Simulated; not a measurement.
In PBEsol (plane waves, PAW), Ni in the fcc (Cu type) structure (Fm-3m) relaxes to a = 3.463 Å. Ni has 12 nearest neighbours from 2.45 Å (cuboctahedral).

Electronic character: metallic (no gap). The magnetic state found is ferromagnetic.

Measured, for comparison: a (Å) 3.508 [static lattice; 0 K; as given in Daniel Mejia-Rodriguez, S. B. Trickey, Physical review. B. (2018), arXiv:1807.09216] against 3.463. The calculation is for a static lattice.

The cell was relaxed with PBEsol under the symmetry of its start. The final state is ferromagnetic, chosen from 3 collinear starts compared on coarse meshes (ties went to the first, and starts can fall back to one state), not a proven ground state. Textbook magnetic order: ferromagnetic.

Potentials: the later of the program's two PAW sets.
